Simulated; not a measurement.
# PH3+ (doublet): trial inputs and their diagnosis at scale of all distances = 0.886

2 inputs are run for PH3+ (doublet) as typed; the log has to tell whether the result can be used and what must change.

Computed with an electronic-structure code, Gaussian basis. Level: the settings change from run to run.

22 further runs of the same task are left out: 1 for a known fault of the program, 15 that didn't finish, 6 set aside as unsound or not needed.

## Step 1: What is computed

The geometry derives from a PBE0/def2-TZVP stationary point (not a proven minimum). All distances are scaled together.

4 atoms, charge 1, spin multiplicity 2.

Atoms are counted from 1 here; the program's logs count them from 0.

Bond lengths: P1–H2 1.245 Å, P1–H3 1.245 Å, P1–H4 1.245 Å. Angles: H2–P1–H3 113.3°, H2–P1–H4 113.3°, H3–P1–H4 113.3°.

## Step 2: Input 1

in.yaml

```yaml
crystal:
  periodic: [false, false, false]
  atoms:
    - {symbol: P, position_ang: [0.000070, -0.000040, -0.029186]}
    - {symbol: H, position_ang: [1.199690, 0.012852, 0.301838]}
    - {symbol: H, position_ang: [-0.611702, 1.033772, 0.296082]}
    - {symbol: H, position_ang: [-0.590152, -1.045406, 0.298956]}
basis:
  gaussian: {orbitals: 6-31G}
total_charge: 1
magnetization: {spin_polarized: false, initial_magnetization: 1}
correlation: {method: fic_mrcisd_q, electrons: outside_noble_gas, active_space: {window: {electrons: 4, orbitals: 3}}}
```

Run with:

```
$ dft run in.yaml --threads 1 --pin off --events-out ev --progress --plain --max-ram 2393MiB
```

The program printed:

```text
Functional definition: HF
  name "HF"
  cite "Fock, Z. Phys. 61, 126 (1930) doi:10.1007/BF01340294"
  parent pbe
  exchange = exact_x
  correlation = 0
236 factors; integrals over basis functions are off by at most 1.5e-4 eV
mean field evaluation 1: about -9307.0220 eV, gradient 8.5e0 eV
mean field evaluation 2: about -9307.0248 eV, gradient 8.5e0 eV
mean field evaluation 4: about -9307.3386 eV, gradient 2.0e-1 eV
mean field evaluation 8: about -9307.3389 eV, gradient 2.7e-4 eV
mean field -9307.33887987 eV, -342.0383950943 hartree, gradient 1.1e-6 eV, S^2 0.750000; 0 other end points of the search recorded, 0 dependent functions left out
reference -9307.33887987 eV, -342.0383950943 hartree; 9, 8 occupied and 10, 11 virtual orbitals, 236 factors
Error: 4 electrons in 3 orbitals form no window around the highest filled level of the reference
```

Run time: 0.09 s. Hardware: 1 thread of Arm Neoverse V1, shared host.

What is wrong: The run stopped with an error. The active window can't be built from these electrons and orbitals. Fix: choose counts that fit the spin, the electrons and the basis.

## Step 3: Input 2

in.yaml

```yaml
crystal:
  periodic: [false, false, false]
  atoms:
    - {symbol: P, position_ang: [0.000070, -0.000040, -0.029186]}
    - {symbol: H, position_ang: [1.199690, 0.012852, 0.301838]}
    - {symbol: H, position_ang: [-0.611702, 1.033772, 0.296082]}
    - {symbol: H, position_ang: [-0.590152, -1.045406, 0.298956]}
basis:
  gaussian: {orbitals: 6-31G}
total_charge: 1
magnetization: {spin_polarized: false, initial_magnetization: 1}
correlation: {method: fic_mrcisd_q, electrons: outside_noble_gas, active_space: {window: {electrons: 2, orbitals: 200}}}
accuracy: high
```

Launched as before.

The program printed:

```text
Functional definition: HF
  name "HF"
  cite "Fock, Z. Phys. 61, 126 (1930) doi:10.1007/BF01340294"
  parent pbe
  exchange = exact_x
  correlation = 0
408 factors; integrals over basis functions are off by at most 3.6e-9 eV
mean field evaluation 1: about -9307.0214 eV, gradient 8.5e0 eV
mean field evaluation 2: about -9307.0249 eV, gradient 8.5e0 eV
mean field evaluation 4: about -9307.3388 eV, gradient 2.0e-1 eV
mean field evaluation 8: about -9307.3390 eV, gradient 2.8e-4 eV
mean field -9307.33897656 eV, -342.0383986475 hartree, gradient 6.1e-9 eV, S^2 0.750000; 0 other end points of the search recorded, 0 dependent functions left out
reference -9307.33897656 eV, -342.0383986475 hartree; 9, 8 occupied and 10, 11 virtual orbitals, 408 factors
Error: 2 electrons in 200 orbitals form no window around the highest filled level of the reference
```

It took 0.15 s on 1 thread of Arm Neoverse V1, shared host.

What is wrong: The run stopped with an error. The active window can't be built from these electrons and orbitals. To mend it, choose counts that fit the spin, the electrons and the basis.

## Step 4: Summary

| input | level | ended | cause | time |
| --- | --- | --- | --- | --- |
| 1 | MRCISD+Q(4,3)/6-31G | stopped by an error | the active window can't be built from these electrons and orbitals | 0.09 s |
| 2 | MRCISD+Q(2,200)/6-31G | stopped by an error | the active window can't be built from these electrons and orbitals | 0.15 s |

2 stopped by an error.
